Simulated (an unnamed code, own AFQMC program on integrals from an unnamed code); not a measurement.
# P₃H (singlet): quantum Monte Carlo beside coupled cluster, cc-pVDZ, part 2 of 2

unnamed code, Gaussian basis, and an in-house AFQMC program on its integrals; all values are calculated; cc-pVDZ, frozen cores. Earlier steps stand in the parts before.

## 13. Phaseless AFQMC, single-determinant trial on RHF

It reads the integrals that the CCSD(T) run on this determinant wrote.

Launch:

```console
$ afqmc ham --method phaseless --trial hf --walkers 120 --populations 1 --least-time 40 --time-step 0.005 --steps-per-block 20 --equilibration-blocks 112 --max-blocks 600 --target-error 0.00144 --factor-cut 1e-05 --seed 5887 --taylor-order 6
```

The log of the run:

```text
orbitals 44  electrons 8 8  factors 344 of 623
reference energy -1022.72324636 Eh
CCSD correlation -0.38291855 Eh in 13 cycles, weight of the determinant in the CISD state 0.7819
energy of the start -1022.723247 Eh
 block  time / (1/Eh)  mean weight  energy / Eh
     1     0.100  1.0022  -1022.782221
     2     0.200  1.0021  -1022.832640
     3     0.300  0.9998  -1022.870227
     4     0.400  1.0040  -1022.911433
     5     0.500  1.0014  -1022.944505
     6     0.600  1.0028  -1022.969952
     7     0.700  1.0029  -1022.993507
     8     0.800  1.0026  -1023.001532
     9     0.900  1.0015  -1023.018589
    10     1.000  1.0009  -1023.034318
    18     1.800  0.9989  -1023.029942
    35     3.500  0.9983  -1023.133873
    52     5.200  1.0034  -1023.161616
    69     6.900  0.9990  -1023.162900
    86     8.600  1.0010  -1023.122677
   103    10.300  0.9980  -1023.129786
   120    12.000  1.0000  -1023.135958
   137    13.700  0.9986  -1023.133155
   154    15.400  1.0011  -1023.102362
   171    17.100  0.9991  -1023.114084
   188    18.800  1.0004  -1023.155051
   205    20.500  1.0014  -1023.133287
   222    22.200  0.9976  -1023.080941
   239    23.900  0.9988  -1023.072009
   256    25.600  0.9995  -1023.154473
   273    27.300  0.9999  -1023.157289
   290    29.000  0.9983  -1023.151519
   307    30.700  0.9976  -1023.116923
   324    32.400  0.9995  -1023.197811
   341    34.100  0.9985  -1023.191961
   358    35.800  0.9967  -1023.115236
   375    37.500  0.9992  -1023.196298
   392    39.200  1.0004  -1023.129722
   409    40.900  0.9997  -1023.132693
   426    42.600  0.9995  -1023.095864
   443    44.300  0.9992  -1023.150282
   460    46.000  0.9971  -1023.111022
   477    47.700  1.0001  -1023.171037
   494    49.400  0.9992  -1023.116677
   511    51.100  0.9999  -1023.099698
   528    52.800  0.9989  -1023.098987
   545    54.500  0.9990  -1023.117335
   562    56.200  1.0019  -1023.134745
   579    57.900  0.9984  -1023.138551
   596    59.600  1.0009  -1023.127907
   613    61.300  1.0018  -1023.158164
   630    63.000  0.9993  -1023.075900
   647    64.700  1.0011  -1023.146886
   664    66.400  0.9989  -1023.134664
   681    68.100  1.0019  -1023.123905
   698    69.800  1.0012  -1023.093324
blocks merged  error / Eh  count
     1  0.001249  600
     2  0.001683  300
     4  0.002210  150
     8  0.002825  75
    16  0.003198  37
    32  0.003278  18
    64  0.003124  9
energy -1023.130013 +/- 0.003278 Eh
```

Energy -27840.7860 ± 0.0892 eV. Caveats: constraint bias not in the error; error above the target.

## 14. UHF

File in.yaml:

```yaml
crystal:
  periodic: [false, false, false]
  atoms:
    - {symbol: P, position_ang: [0.000006, -0.336513, 2.449648]}
    - {symbol: P, position_ang: [-0.000047, -0.237169, 0.558764]}
    - {symbol: P, position_ang: [0.000001, -0.425129, -1.459810]}
    - {symbol: H, position_ang: [0.000040, 0.998811, -1.548602]}
basis:
  gaussian: {orbitals: cc-pVDZ}
magnetization: {spin_polarized: true, initial_magnetization: 0}
hamiltonian: {xc: hf}
output: {orbitals: {seedname: orbitals}}
```

Launch:

```console
$ dft run in.yaml --threads 1 --pin off --events-out ev --progress --plain --max-ram 1843MiB
```

The log of the run, shortened:

```text
Functional definition: HF
  name "HF"
  cite "Fock, Z. Phys. 61, 126 (1930) doi:10.1007/BF01340294"
  parent pbe
[...]
623 factors; integrals over basis functions are off by at most 1.4e-3 eV
[...]
mean field -27829.81309106 eV, -1022.7267673715 hartree, gradient 2.1e-5 eV, S^2 0.586437; 5 other end points of the search recorded, 0 dependent functions left out
reference -27829.81309106 eV, -1022.7267673715 hartree; 23, 23 occupied and 36, 36 virtual orbitals, 623 factors
Total energy: -27829.81309106 eV, -1022.7267673715 hartree
```

Wall time 4.4 s (1 thread of Arm Neoverse V1, shared host); peak memory 0.31 GiB.

From the report: ⟨S²⟩ of the determinant 0.586 (pure singlet: 0.00). The determinant is far from a pure spin state, so its energy mixes those of several spin states (harmless only where they are near-degenerate, as at dissociation).

## 15. CCSD(T) on UHF

in.yaml, as its differences from that of step 14:

```diff
@@ -10,3 +10,2 @@
 magnetization: {spin_polarized: true, initial_magnetization: 0}
-hamiltonian: {xc: hf}
-output: {orbitals: {seedname: orbitals}}
+correlation: {method: ccsd_t, electrons: outside_noble_gas, hamiltonian_folder: ham}
```

Launched as before.

The log of the run, shortened:

```text
Functional definition: HF
  name "HF"
  cite "Fock, Z. Phys. 61, 126 (1930) doi:10.1007/BF01340294"
  parent pbe
[...]
623 factors; integrals over basis functions are off by at most 1.4e-3 eV
[...]
mean field -27829.81309106 eV, -1022.7267673715 hartree, gradient 5.5e-6 eV, S^2 0.586436; 14 other end points of the search recorded, 0 dependent functions left out
determinant -27829.81309106 eV, -1022.7267673715 hartree, with singles and doubles -27840.08626514 eV, -1023.1042995558 hartree
determinant -27828.80083244 eV, -1022.6895675533 hartree, with singles and doubles -27838.26438489 eV, -1023.0373466915 hartree
determinant -27826.35659240 eV, -1022.5997433889 hartree, with singles and doubles -27836.87484462 eV, -1022.9862820282 hartree
determinant -27829.71727938 eV, -1022.7232463572 hartree, with singles and doubles -27840.13812062 eV, -1023.1062052095 hartree
15 core orbitals not correlated: weight in the atoms' cores, before any rotation towards them, 1.000 or more for the frozen orbitals, at most 0.000 for the correlated occupied ones
reference -27829.81309106 eV, -1022.7267673715 hartree; 8, 8 occupied and 36, 36 virtual orbitals, 623 factors
second order -8.90800734 eV of doubles, -0.00000000 eV of singles
cycle   1  -10.27303607 eV  change    1.4e-4 eV  update   5.9e-3
[...]
cycle  11  -10.28548432 eV  change   -8.9e-6 eV  update   2.9e-6
perturbative correction -0.60898113 eV, -0.0223796437 hartree
Total energy: -27840.70755651 eV, -1023.1271315923 hartree
```

Wall time 17 s (1 thread of Arm Neoverse V1, shared host); peak memory 0.31 GiB.

From the report: ⟨S²⟩ of the determinant 0.586 (pure singlet: 0.00); correlation -10.8945 eV; T1 0.072; largest double amplitude 0.12. The determinant is far from a pure spin state, so its energy mixes those of several spin states (harmless only where they are near-degenerate, as at dissociation).

This run also writes the integrals to the folder ham.

## 16. CCSDT(Q) on UHF

in.yaml, as its differences from that of step 15:

```diff
@@ -10,2 +10,2 @@
 magnetization: {spin_polarized: true, initial_magnetization: 0}
-correlation: {method: ccsd_t, electrons: outside_noble_gas, hamiltonian_folder: ham}
+correlation: {method: ccsdt_q, electrons: outside_noble_gas}
```

Launched as before.

The log of the run, shortened:

```text
Functional definition: HF
  name "HF"
  cite "Fock, Z. Phys. 61, 126 (1930) doi:10.1007/BF01340294"
  parent pbe
[...]
1112 factors; integrals over basis functions are off by at most 1.9e-7 eV
[...]
mean field -27829.81317742 eV, -1022.7267705452 hartree, gradient 5.7e-6 eV, S^2 0.586441; 14 other end points of the search recorded, 0 dependent functions left out
determinant -27829.81317742 eV, -1022.7267705452 hartree, with singles and doubles -27840.08636013 eV, -1023.1043030464 hartree
determinant -27828.80091939 eV, -1022.6895707490 hartree, with singles and doubles -27838.26448005 eV, -1023.0373501886 hartree
determinant -27826.35669427 eV, -1022.5997471326 hartree, with singles and doubles -27836.87493610 eV, -1022.9862853902 hartree
determinant -27829.71736468 eV, -1022.7232494922 hartree, with singles and doubles -27840.13821354 eV, -1023.1062086242 hartree
15 core orbitals not correlated: weight in the atoms' cores, before any rotation towards them, 1.000 or more for the frozen orbitals, at most 0.000 for the correlated occupied ones
reference -27829.81317742 eV, -1022.7267705452 hartree; 8, 8 occupied and 36, 36 virtual orbitals, 1112 factors
second order -8.90803068 eV of doubles, -0.00000000 eV of singles
cycle   1  -9.44529657 eV  change   -5.4e-1 eV  update   1.6e-1
[...]
cycle  22  -10.96659938 eV  change   -1.3e-6 eV  update   4.8e-7
perturbative correction -0.08333475 eV, -0.0030624955 hartree
Total energy: -27840.86311154 eV, -1023.1328481344 hartree
```

It took 4 min on 1 thread of Arm Neoverse V1, shared host; peak memory 1.1 GiB.

From the report: ⟨S²⟩ of the determinant 0.586 (pure singlet: 0.00); correlation -11.0499 eV; T1 0.082; largest double amplitude 0.15. The determinant is far from a pure spin state, so its energy mixes those of several spin states (harmless only where they are near-degenerate, as at dissociation).

## 17. Phaseless AFQMC, CISD trial on UHF

It reads the integrals that the CCSD(T) run on this determinant wrote.

Launch:

```console
$ afqmc ham --method phaseless --trial cisd --walkers 60 --populations 1 --least-time 40 --time-step 0.005 --steps-per-block 50 --equilibration-blocks 28 --max-blocks 300 --target-error 0.00048 --factor-cut 1e-05 --start spin_pure --seed 2897 --release-times 0.24,0.51,0.99,1.62,2.4 --release-step 0.03 --release-every 4 --taylor-order 6
```

The log of the run:

```text
orbitals 44  electrons 8 8  factors 344 of 623
reference energy -1022.72676737 Eh
CCSD correlation -0.37798408 Eh in 15 cycles, weight of the determinant in the CISD state 0.6755
energy of the start -1023.039340 Eh
 block  time / (1/Eh)  mean weight  energy / Eh
     1     0.250  0.9964  -1023.053832
     2     0.500  0.9998  -1023.073880
     3     0.750  1.0026  -1023.088613
     4     1.000  1.0004  -1023.103604
     5     1.250  0.9967  -1023.107265
     6     1.500  0.9979  -1023.105204
     7     1.750  1.0002  -1023.110475
     8     2.000  1.0010  -1023.112666
     9     2.250  0.9992  -1023.109993
    10     2.500  0.9995  -1023.117086
    17     4.250  1.0039  -1023.122144
    25     6.250  1.0018  -1023.144716
    33     8.250  1.0006  -1023.112258
    41    10.250  0.9998  -1023.121623
    49    12.250  1.0033  -1023.123814
    57    14.250  1.0011  -1023.122805
    65    16.250  0.9975  -1023.118474
    73    18.250  0.9998  -1023.148002
    81    20.250  1.0021  -1023.142536
    89    22.250  0.9991  -1023.123373
    97    24.250  1.0001  -1023.124242
   105    26.250  0.9996  -1023.121416
   113    28.250  1.0012  -1023.126846
   121    30.250  1.0011  -1023.117034
   129    32.250  0.9990  -1023.126391
   137    34.250  1.0017  -1023.118506
   145    36.250  1.0023  -1023.123435
   153    38.250  0.9989  -1023.121982
   161    40.250  1.0002  -1023.145444
   169    42.250  0.9996  -1023.132839
   177    44.250  0.9992  -1023.124499
   185    46.250  1.0000  -1023.140141
   193    48.250  1.0034  -1023.120048
   201    50.250  1.0000  -1023.142686
   209    52.250  1.0004  -1023.132826
   217    54.250  1.0001  -1023.128371
   225    56.250  1.0025  -1023.120107
   233    58.250  1.0003  -1023.133669
   241    60.250  1.0021  -1023.128528
   249    62.250  1.0021  -1023.138586
   257    64.250  0.9984  -1023.125743
   265    66.250  1.0024  -1023.123899
   273    68.250  1.0002  -1023.131487
   281    70.250  1.0023  -1023.125182
   289    72.250  1.0024  -1023.141604
   297    74.250  1.0005  -1023.135256
   305    76.250  1.0003  -1023.110200
   313    78.250  1.0004  -1023.130921
   321    80.250  1.0022  -1023.129533
blocks merged  error / Eh  count
     1  0.000621  300
     2  0.000803  150
     4  0.000972  75
     8  0.001089  37
    16  0.001056  18
    32  0.001246  9
released: time / (1/Eh)  energy / Eh  error  mean overlap
  0.24  -1023.126565  0.001203  1.0019
  0.51  -1023.129284  0.001096  0.9894
  0.99  -1023.132122  0.001372  0.9720
  1.62  -1023.135269  0.001937  0.9403
  2.40  -1023.134723  0.002197  0.9238
energy -1023.127839 +/- 0.001089 Eh
```

Hardware: 1 thread of Arm Neoverse V1, shared host.

Energy -27840.7268 ± 0.0296 eV. Caveats: constraint bias not in the error; error above the target.

## 18. Phaseless AFQMC, single-determinant trial on UHF

It reads the integrals that the CCSD(T) run on this determinant wrote.

Launch:

```console
$ afqmc ham --method phaseless --trial hf --walkers 120 --populations 1 --least-time 40 --time-step 0.005 --steps-per-block 20 --equilibration-blocks 112 --max-blocks 600 --target-error 0.00144 --factor-cut 1e-05 --start spin_pure --seed 5887 --taylor-order 6
```

The log of the run:

```text
orbitals 44  electrons 8 8  factors 344 of 623
reference energy -1022.72676737 Eh
CCSD correlation -0.37798408 Eh in 15 cycles, weight of the determinant in the CISD state 0.6755
energy of the start -1022.739279 Eh
 block  time / (1/Eh)  mean weight  energy / Eh
     1     0.100  1.0022  -1022.797381
     2     0.200  1.0021  -1022.847148
     3     0.300  0.9998  -1022.884019
     4     0.400  1.0040  -1022.924662
     5     0.500  1.0013  -1022.956118
     6     0.600  1.0028  -1022.980509
     7     0.700  1.0028  -1023.003034
     8     0.800  1.0025  -1023.011567
     9     0.900  1.0015  -1023.029004
    10     1.000  1.0010  -1023.045067
    18     1.800  0.9989  -1023.038768
    35     3.500  0.9982  -1023.125818
    52     5.200  1.0027  -1023.139776
    69     6.900  0.9984  -1023.125449
    86     8.600  1.0008  -1023.117005
   103    10.300  0.9978  -1023.129551
   120    12.000  1.0008  -1023.116032
   137    13.700  0.9987  -1023.152163
   154    15.400  1.0010  -1023.113692
   171    17.100  0.9995  -1023.138535
   188    18.800  1.0004  -1023.112855
   205    20.500  1.0013  -1023.130784
   222    22.200  0.9977  -1023.128085
   239    23.900  0.9985  -1023.084433
   256    25.600  1.0001  -1023.149455
   273    27.300  1.0005  -1023.178773
   290    29.000  0.9987  -1023.158848
   307    30.700  0.9983  -1023.128398
   324    32.400  0.9989  -1023.152197
   341    34.100  0.9981  -1023.141886
   358    35.800  0.9969  -1023.141114
   375    37.500  1.0000  -1023.142294
   392    39.200  1.0004  -1023.123361
   409    40.900  1.0001  -1023.129599
   426    42.600  1.0000  -1023.134758
   443    44.300  0.9998  -1023.125547
   460    46.000  0.9978  -1023.135968
   477    47.700  1.0009  -1023.138904
   494    49.400  1.0005  -1023.110075
   511    51.100  1.0000  -1023.103960
   528    52.800  0.9996  -1023.133122
   545    54.500  0.9990  -1023.107090
   562    56.200  1.0011  -1023.119649
   579    57.900  0.9991  -1023.208013
   596    59.600  1.0011  -1023.128220
   613    61.300  0.9989  -1023.114145
   630    63.000  0.9995  -1023.094084
   647    64.700  1.0005  -1023.120222
   664    66.400  0.9993  -1023.119575
   681    68.100  1.0021  -1023.172283
   698    69.800  1.0013  -1023.107541
blocks merged  error / Eh  count
     1  0.000940  600
     2  0.001278  300
     4  0.001711  150
     8  0.002251  75
    16  0.002785  37
    32  0.002964  18
    64  0.002316  9
energy -1023.129994 +/- 0.002964 Eh
```

Hardware: 1 thread of Arm Neoverse V1, shared host.

Energy -27840.7855 ± 0.0807 eV. Caveats: constraint bias not in the error; error above the target.

## 19. Free-projection AFQMC, CISD trial on UHF

It reads the integrals that the CCSD(T) run on this determinant wrote.

Launch:

```console
$ afqmc ham --method free --trial cisd --walkers 60 --time-step 0.03 --max-blocks 80 --target-error 0.00048 --factor-cut 1e-05 --seed 3801 --times 0,0.21,0.42,0.81,1.2,1.8,2.4,3 --taylor-order 8
```

The log of the run:

```text
orbitals 44  electrons 8 8  factors 344 of 623
reference energy -1022.72676737 Eh
CCSD correlation -0.37798408 Eh in 15 cycles, weight of the determinant in the CISD state 0.6755
repeat  energy at the last time / Eh  error
    10  -1023.125974  0.005294
    20  -1023.129716  0.003805
    30  -1023.132402  0.003383
    40  -1023.132731  0.002963
    50  -1023.132275  0.002461
    60  -1023.129129  0.002500
    70  -1023.129607  0.002390
    80  -1023.130113  0.002225
time / (1/Eh)  energy / Eh  error  mean overlap
  0.00  -1023.104816  0.000534  1.4802
  0.21  -1023.111495  0.000654  1.4913
  0.42  -1023.115796  0.000732  1.5135
  0.81  -1023.121364  0.000834  1.5208
  1.20  -1023.124994  0.001220  1.5273
  1.80  -1023.126717  0.001425  1.5698
  2.40  -1023.128425  0.001720  1.6066
  3.00  -1023.130113  0.002225  1.6325
energy -1023.130113 +/- 0.002225 Eh
```

Hardware: 1 thread of Arm Neoverse V1, shared host.

Energy -27840.7887 ± 0.0605 eV. The run doesn't count as converged. Caveats: remainder of the start not in the error; start is not spin pure; error above the target.

## 20. All levels side by side

On the RHF determinant, counted from CCSDT(Q) (a yardstick, not exact):

```
                                                             level  energy (eV)  from CCSDT(Q) (meV)  statistical error (meV)
                                                                HF  -27829.7173             +11142.3
                                                               MP2  -27839.3814              +1478.2
                                                              CCSD  -27840.1370               +722.5
                                                           CCSD(T)  -27840.7566               +103.0
                                                          CCSDT(Q)  -27840.8596                  0.0
               Phaseless AFQMC, CISD trial, step 0.005, 60 walkers  -27840.7972                +62.4                     31.1
Phaseless AFQMC, single-determinant trial, step 0.005, 120 walkers  -27840.7860                +73.6                     89.2
```

On the UHF determinant, counted from CCSDT(Q) (a yardstick, not exact):

```csv
level,energy (eV),from CCSDT(Q) (meV),statistical error (meV)
HF,-27829.8131,+11050.0,
MP2,-27838.7211,+2142.0,
CCSD,-27840.0986,+764.5,
CCSD(T),-27840.7076,+155.6,
CCSDT(Q),-27840.8631,0.0,
"Phaseless AFQMC, CISD trial, step 0.005, 60 walkers",-27840.7268,+136.3,29.6
"Phaseless AFQMC, single-determinant trial, step 0.005, 120 walkers",-27840.7855,+77.7,80.7
```

The functionals' totals stand on their own zeros and serve differences with other points: PBE -27868.336 eV; r2SCAN -27878.931 eV; PBE0 -27870.375 eV; B3LYP -27882.271 eV; wB97M-V -27879.108 eV; B2PLYP -27870.172 eV.

## 21. Summary of results

What follows sums up all 2 parts.

| quantity | value |
| --- | --- |
| CCSD(T) on RHF from CCSDT(Q) | +103.0 meV |
| Phaseless AFQMC, CISD trial on RHF from CCSDT(Q) | +62.4 ± 31.1 meV |
| Phaseless AFQMC, single-determinant trial on RHF from CCSDT(Q) | +73.6 ± 89.2 meV |
| CCSD(T) on UHF from CCSDT(Q) | +155.6 meV |
| Phaseless AFQMC, CISD trial on UHF from CCSDT(Q) | +136.3 ± 29.6 meV |
| Phaseless AFQMC, single-determinant trial on UHF from CCSDT(Q) | +77.7 ± 80.7 meV |

**Reading.** On RHF the phaseless walk with the CISD trial lies +62.4 meV from CCSDT(Q), within three error bars. On UHF the phaseless walk with the CISD trial lies +136.3 meV from CCSDT(Q), 5 times its error bar. Error bars are statistical and leave out the constraint, the time step and what remains of the start.
